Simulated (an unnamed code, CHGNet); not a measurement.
For rock-salt SrTe, the machine-learned potential CHGNet-r²SCAN (trained on r²SCAN data) gives:

- lattice parameter a: 6.680 Å
- zone-centre TO phonon frequency: 95 cm⁻¹
- elastic constant C11: 66.2 GPa
- elastic constant C44: 3.6 GPa
- polycrystal shear modulus: 7.8 GPa
- enthalpy of formation: -2.062 eV/atom

Question: What does r²SCAN (PAW; the unnamed code) give for the same quantities?

Answer: 
- lattice constant a: 6.706 Å (grows by 0.4 %)
- zone-centre TO phonon frequency: 117 cm⁻¹ (grows by 23 %)
- elastic constant C11: 82.3 GPa (grows by 24 %)
- elastic constant C44: 16.3 GPa (increases by 350 %)
- Voigt–Reuss–Hill shear modulus: 22.4 GPa (grows by 190 %)
- formation enthalpy: -2.044 eV/atom (moves by +0.018 eV/atom)

For comparison: lattice constant a 6.659 Å (measured, temperature not stated, no zero-point or thermal correction, sources range from 6.640 to 6.659; as tabulated in Roshan et al. (2021), arXiv:2110.13857).

Changes are worked out from the printed values.

Unless a cell is named, each level is at its own relaxed cell (CHGNet-r²SCAN 37.25, r²SCAN 37.69 Å³/atom).

Levels without +SOC leave out spin–orbit coupling, which shifts energies and cells of such heavy elements.

The unnamed code's density-functional and Hartree–Fock values are scalar-relativistic unless marked +SOC, with PAW data made under PBE.
